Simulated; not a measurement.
C3H4O2, SMILES `O=C/C=C\O`: measurement beside calculation (PBE0-D4/def2-TZVP geometry).

```xyz
9

O    -1.404   -0.842    0.647
C    -0.537   -0.099    1.118
C     0.521    0.461    0.341
C     0.583    0.165   -0.987
O    -0.278   -0.608   -1.593
H    -0.576    0.150    2.192
H     1.259    1.107    0.794
H     1.361    0.557   -1.636
H    -0.929   -0.892   -0.876
```

Measured: 9839.9556351 ± 2.04e-05 MHz (A, average of the 0+ and 0- tunneling states, ground vibrational state, main isotopologue, millimeter/submillimeter absorption spectroscopy); 3393.8067801 ± 9.6e-06 MHz (C, average of the 0+ and 0- tunneling states, ground vibrational state, main isotopologue, millimeter/submillimeter absorption spectroscopy). Source: The rotation-tunneling spectrum of 3-hydroxypropenal and confirmation of its detection toward IRAS 16293$-$2422 B, 2024 (arxiv:2405.01338).

| constant | measured (MHz) | computed (MHz) | error (%) |
| --- | --- | --- | --- |
| A | 9840 | 9940 | 1.0 |
| C | 3394 | 3473 | 2.3 |

Computed constants are equilibrium values for the main isotopes; measured ground-state ones include zero-point motion, which usually lowers them by up to about 1 %.

Measured: 21.58313759 ± 1.2e-07 cm⁻¹ (ground-state proton tunneling splitting, E(0-) - E(0+), main isotopologue, millimeter/submillimeter absorption spectroscopy). Source: The rotation-tunneling spectrum of 3-hydroxypropenal and confirmation of its detection toward IRAS 16293$-$2422 B, 2024 (arxiv:2405.01338).

Harmonic PBE0-D4 wavenumbers (cm⁻¹, unscaled): 288, 298, 392, 531, 786, 899, 969, 1028, 1034, 1058, 1121, 1302, 1394, 1410, 1494, 1658, 1722, 2952, 3002, 3178, 3248. Fundamentals include anharmonicity and usually lie a few per cent under these; harmonic values from spectra compare directly.

Wall-clock times of runs on this molecule (9 atoms): PBE0-D4/def2-TZVP relaxation, 21 s; PBE0-D4/def2-TZVP vibrational analysis, 84 s. They ran on 2 threads (processor not recorded). The program was a development build.
